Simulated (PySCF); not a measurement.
PySCF input (PW6B95/def2-TZVPD):

```python
from pyscf import gto, scf, dft

mol = gto.M(
    atom='''
    Li   -0.00000000   -0.00000000   -0.42396811
    H     0.00000000    0.00000000    1.27190434
    ''',
    basis='def2-tzvpd',
    charge=-1,
    spin=1,
    symmetry='C2v',
    verbose=4,
)

mf = dft.UKS(mol, xc='pw6b95').density_fit(auxbasis='def2-universal-jkfit')
mf.grids.level = 3
mf.conv_tol = 1e-9
mf.max_cycle = 100
mf.max_memory = 1500
mf.kernel()
if not mf.converged:
    mf = mf.newton()
    mf.kernel(mf.make_rdm1())
mf.analyze()
```

Output:

```
PySCF version 2.14.0

[INPUT] verbose = 4
[INPUT] num. atoms = 2
[INPUT] num. electrons = 5
[INPUT] charge = -1
[INPUT] spin (= nelec alpha-beta = 2S) = 1
[INPUT] symmetry C2v subgroup None
[INPUT] Mole.unit = angstrom
[INPUT] Symbol           X                Y                Z      unit          X                Y                Z       unit  Magmom
[INPUT]  1 Li     0.000000000000   0.000000000000  -0.423968110000 AA    0.000000000000   0.000000000000  -0.801183613449 Bohr   0.0
[INPUT]  2 H      0.000000000000   0.000000000000   1.271904340000 AA    0.000000000000   0.000000000000   2.403550859246 Bohr   0.0

nuclear repulsion = 0.93611499659659
point group symmetry = Coov, use subgroup C2v
symmetry origin: [0.00000000e+00 0.00000000e+00 4.72431538e-09]
symmetry axis x: [1. 0. 0.]
symmetry axis y: [0. 1. 0.]
symmetry axis z: [0. 0. 1.]
num. orbitals of irrep A1 = 14
num. orbitals of irrep B1 = 6
num. orbitals of irrep B2 = 6
number of shells = 14
number of NR pGTOs = 34
number of NR cGTOs = 26
basis = def2-tzvpd
ecp = {}

******** <class 'pyscf.df.df_jk.DFSymAdaptedUKS'> ********
method = DFSymAdaptedUKS
initial guess = minao
damping factor = 0
level_shift factor = 0
DIIS = <class 'pyscf.scf.diis.CDIIS'>
diis_start_cycle = 1
diis_space = 8
diis_damp = 0
SCF conv_tol = 1e-09
SCF conv_tol_grad = None
SCF max_cycles = 100
direct_scf = False
number electrons alpha = 3  beta = 2
XC library pyscf.dft.libxc version 7.1.2
    S. Lehtola, C. Steigemann, M. J. T. Oliveira, and M. A. L. Marques,  SoftwareX 7, 1–5 (2018)
XC functionals = pw6b95
    Y. Zhao and D. G. Truhlar,  J. Phys. Chem. A 109, 5656 (2005)
radial grids:
    Treutler-Ahlrichs [JCP 102, 346 (1995); DOI:10.1063/1.469408] (M4) radial grids

becke partition: Becke, JCP 88, 2547 (1988); DOI:10.1063/1.454033
pruning grids: <function nwchem_prune>
grids dens level: 3
symmetrized grids: C2v
atomic radii adjust function: <function treutler_atomic_radii_adjust>
small_rho_cutoff = 0
Freeze 0 electrons in irreps []
    5 free electrons in irreps A1 B1 B2
Set gradient conv threshold to 3.16228e-05
tot grids = 23536
******** <class 'pyscf.df.df.DF'> ********
auxbasis = def2-universal-jkfit
init E= -7.94336507326885
alpha HOMO (A1) = -0.0737313677350531  LUMO (B1) = -0.0216726335445518
beta  HOMO (A1) = -0.28515174121663  LUMO (A1) = -0.0737313677350531

WARN: HOMO -0.0737313677350531 >= LUMO -0.0737313677350531

WARN: alpha-A1 HOMO -0.0737313677350531 > system LUMO -0.0737313677350531

WARN: beta-A1 LUMO -0.0737313677350531 < system HOMO -0.0737313677350531

cycle= 1 E= -8.06682103676979  delta_E= -0.123  |g|= 0.138  |ddm|= 0.799
alpha HOMO (A1) = 0.0700251613688905  LUMO (B1) = 0.122825398207728
beta  HOMO (A1) = 0.0436225797161931  LUMO (A1) = 0.145405847768808
  HOMO = 0.0700251613689  LUMO = 0.122825398208  gap/eV = 1.43677
cycle= 2 E= -8.08976022757812  delta_E= -0.0229  |g|= 0.0861  |ddm|= 0.794
alpha HOMO (A1) = 0.0494822911733193  LUMO (B1) = 0.11360652060491
beta  HOMO (A1) = -0.0413882649140744  LUMO (A1) = 0.128377458701128
  HOMO = 0.0494822911733  LUMO = 0.113606520605  gap/eV = 1.74491
cycle= 3 E= -8.1019680803736  delta_E= -0.0122  |g|= 0.00911  |ddm|=  0.2
alpha HOMO (A1) = 0.0440997296021677  LUMO (B2) = 0.110400302635418
beta  HOMO (A1) = -0.0459555165246763  LUMO (B1) = 0.126571717171447
  HOMO = 0.0440997296022  LUMO = 0.110400302635  gap/eV = 1.80413
cycle= 4 E= -8.10225423550213  delta_E= -0.000286  |g|= 0.00178  |ddm|= 0.0997
alpha HOMO (A1) = 0.0443021650914612  LUMO (B2) = 0.110115082432135
beta  HOMO (A1) = -0.0469800985011761  LUMO (B2) = 0.127432328572098
  HOMO = 0.0443021650915  LUMO = 0.110115082432  gap/eV = 1.79086
cycle= 5 E= -8.10227051324991  delta_E= -1.63e-05  |g|= 0.000465  |ddm|= 0.0256
alpha HOMO (A1) = 0.0441791275071921  LUMO (B2) = 0.109956762080615
beta  HOMO (A1) = -0.0472943441474565  LUMO (B2) = 0.127604320600556
  HOMO = 0.0441791275072  LUMO = 0.109956762081  gap/eV = 1.78990
cycle= 6 E= -8.10227147552882  delta_E= -9.62e-07  |g|= 0.000137  |ddm|= 0.00501
alpha HOMO (A1) = 0.0441486553001871  LUMO (B2) = 0.109932277385241
beta  HOMO (A1) = -0.0473981832324248  LUMO (B1) = 0.12763054719233
  HOMO = 0.0441486553002  LUMO = 0.109932277385  gap/eV = 1.79006
cycle= 7 E= -8.10227156440442  delta_E= -8.89e-08  |g|= 4.3e-05  |ddm|= 0.0015
alpha HOMO (A1) = 0.0441411951889847  LUMO (B2) = 0.109928328343968
beta  HOMO (A1) = -0.047446711150001  LUMO (B2) = 0.127635332975717
  HOMO = 0.044141195189  LUMO = 0.109928328344  gap/eV = 1.79016
cycle= 8 E= -8.1022715725136  delta_E= -8.11e-09  |g|= 6.09e-06  |ddm|= 0.000341
alpha HOMO (A1) = 0.0441430396830869  LUMO (B2) = 0.109929837842304
beta  HOMO (A1) = -0.0474461967863491  LUMO (B2) = 0.12763758335035
  HOMO = 0.0441430396831  LUMO = 0.109929837842  gap/eV = 1.79015
cycle= 9 E= -8.10227157267627  delta_E= -1.63e-10  |g|= 9.61e-07  |ddm|= 0.000103
alpha HOMO (A1) = 0.0441435721704673  LUMO (B2) = 0.109930352642907
beta  HOMO (A1) = -0.0474449722614096  LUMO (B2) = 0.127638302894878
  HOMO = 0.0441435721705  LUMO = 0.109930352643  gap/eV = 1.79015
Extra cycle  E= -8.1022715726807  delta_E= -4.42e-12  |g|= 3.67e-07  |ddm|= 1.06e-05
converged SCF energy = -8.1022715726807  <S^2> = 0.75012781  2S+1 = 2.0001278
**** SCF Summaries ****
Total Energy =                          -8.102271572680699
Nuclear Repulsion Energy =               0.936114996596590
One-electron Energy =                  -13.047956659506882
Two-electron Energy =                    4.009570090229593
Two-electron Coulomb Energy =            6.356330880440486
DFT Exchange-Correlation Energy =       -2.346760790210893
HOMO-LUMO gap [eV] =                     1.790149478448546
Wave-function symmetry = A1
alpha occupancy for each irrep:     A1   B1   B2
                                     3    0    0
beta  occupancy for each irrep:     A1   B1   B2
                                     2    0    0
**** MO energy ****
alpha MO #1 (A1 #1), energy= -1.85566626195206 occ= 1
alpha MO #2 (A1 #2), energy= -0.0522477374548991 occ= 1
alpha MO #3 (A1 #3), energy= 0.0441435721704673 occ= 1
alpha MO #4 (B1 #1), energy= 0.109930352642907 occ= 0
alpha MO #5 (B2 #1), energy= 0.109930352642907 occ= 0
alpha MO #6 (A1 #4), energy= 0.137809244921659 occ= 0
alpha MO #7 (B1 #2), energy= 0.198648514409951 occ= 0
alpha MO #8 (B2 #2), energy= 0.198648514409951 occ= 0
alpha MO #9 (A1 #5), energy= 0.208672877559336 occ= 0
alpha MO #10 (A1 #6), energy= 0.279353097992018 occ= 0
alpha MO #11 (B1 #3), energy= 0.337353054132846 occ= 0
alpha MO #12 (B2 #3), energy= 0.337353054132846 occ= 0
alpha MO #13 (A1 #7), energy= 0.365131889285584 occ= 0
alpha MO #14 (A1 #8), energy= 0.679794752900632 occ= 0
alpha MO #15 (B1 #4), energy= 0.720190317685575 occ= 0
alpha MO #16 (B2 #4), energy= 0.720190317685573 occ= 0
alpha MO #17 (A1 #9), energy= 0.811624320331068 occ= 0
alpha MO #18 (A1 #10), energy= 1.53514417863096 occ= 0
alpha MO #19 (B1 #5), energy= 1.84761956787936 occ= 0
alpha MO #20 (B2 #5), energy= 1.84761956787935 occ= 0
alpha MO #21 (A1 #11), energy= 1.9672861687664 occ= 0
alpha MO #22 (A1 #12), energy= 2.73405559464493 occ= 0
alpha MO #23 (B1 #6), energy= 6.05657000287012 occ= 0
alpha MO #24 (B2 #6), energy= 6.05657000287012 occ= 0
alpha MO #25 (A1 #13), energy= 6.15731164988043 occ= 0
alpha MO #26 (A1 #14), energy= 14.2671210435573 occ= 0
beta  MO #1 (A1 #1), energy= -1.8532311540258 occ= 1
beta  MO #2 (A1 #2), energy= -0.0474449722614096 occ= 1
beta  MO #3 (B1 #1), energy= 0.127638302894878 occ= 0
beta  MO #4 (B2 #1), energy= 0.127638302894878 occ= 0
beta  MO #5 (A1 #3), energy= 0.131964261732504 occ= 0
beta  MO #6 (A1 #4), energy= 0.148929438085875 occ= 0
beta  MO #7 (B1 #2), energy= 0.22035593741686 occ= 0
beta  MO #8 (B2 #2), energy= 0.22035593741686 occ= 0
beta  MO #9 (A1 #5), energy= 0.24309655225715 occ= 0
beta  MO #10 (A1 #6), energy= 0.315321708543541 occ= 0
beta  MO #11 (B1 #3), energy= 0.347989030224138 occ= 0
beta  MO #12 (B2 #3), energy= 0.347989030224138 occ= 0
beta  MO #13 (A1 #7), energy= 0.383018140653777 occ= 0
beta  MO #14 (A1 #8), energy= 0.695051783373096 occ= 0
beta  MO #15 (B1 #4), energy= 0.730357917102076 occ= 0
beta  MO #16 (B2 #4), energy= 0.730357917102076 occ= 0
beta  MO #17 (A1 #9), energy= 0.828251325753027 occ= 0
beta  MO #18 (A1 #10), energy= 1.55357607680465 occ= 0
beta  MO #19 (B1 #5), energy= 1.85066793839561 occ= 0
beta  MO #20 (B2 #5), energy= 1.85066793839561 occ= 0
beta  MO #21 (A1 #11), energy= 1.97088011602163 occ= 0
beta  MO #22 (A1 #12), energy= 2.73997827337332 occ= 0
beta  MO #23 (B1 #6), energy= 6.05806070565591 occ= 0
beta  MO #24 (B2 #6), energy= 6.05806070565591 occ= 0
beta  MO #25 (A1 #13), energy= 6.16076894615111 occ= 0
beta  MO #26 (A1 #14), energy= 14.2711340218684 occ= 0
 ** Mulliken pop alpha/beta on meta-lowdin orthogonal AOs **
 ** Mulliken pop       alpha | beta **
pop of  0 Li 1s        0.99985 | 0.99968
pop of  0 Li 2s        0.77112 | 0.21442
pop of  0 Li 3s        0.01332 | 0.00039
pop of  0 Li 4s        0.01578 | 0.00054
pop of  0 Li 5s        0.00008 | 0.00007
pop of  0 Li 2px       0.00000 | 0.00000
pop of  0 Li 2py       0.00000 | 0.00000
pop of  0 Li 2pz       0.23824 | 0.02800
pop of  0 Li 3px       0.00000 | 0.00000
pop of  0 Li 3py       0.00000 | 0.00000
pop of  0 Li 3pz       0.03390 | 0.00032
pop of  0 Li 4px       0.00000 | 0.00000
pop of  0 Li 4py       0.00000 | 0.00000
pop of  0 Li 4pz       0.02648 | 0.00033
pop of  0 Li 5px       0.00000 | 0.00000
pop of  0 Li 5py       0.00000 | 0.00000
pop of  0 Li 5pz       0.00621 | 0.00100
pop of  1 H 1s        0.81930 | 0.73659
pop of  1 H 2s        0.06536 | 0.01546
pop of  1 H 3s        0.00515 | 0.00248
pop of  1 H 2px       0.00000 | 0.00000
pop of  1 H 2py       0.00000 | 0.00000
pop of  1 H 2pz       0.00377 | 0.00046
pop of  1 H 3px       0.00000 | 0.00000
pop of  1 H 3py       0.00000 | 0.00000
pop of  1 H 3pz       0.00143 | 0.00027
In total             3.00000 | 2.00000
 ** Mulliken atomic charges   ( Nelec_alpha | Nelec_beta ) **
charge of  0Li =     -0.34973  (     2.10498      1.24475 )
charge of  1H =     -0.65027  (     0.89502      0.75525 )

WARN: System has nonzero charge -1; the dipole moment is origin-dependent.
Location of origin: [0. 0. 0.]

Dipole moment(X, Y, Z, Debye):  0.00000,  0.00000,  2.36051
```
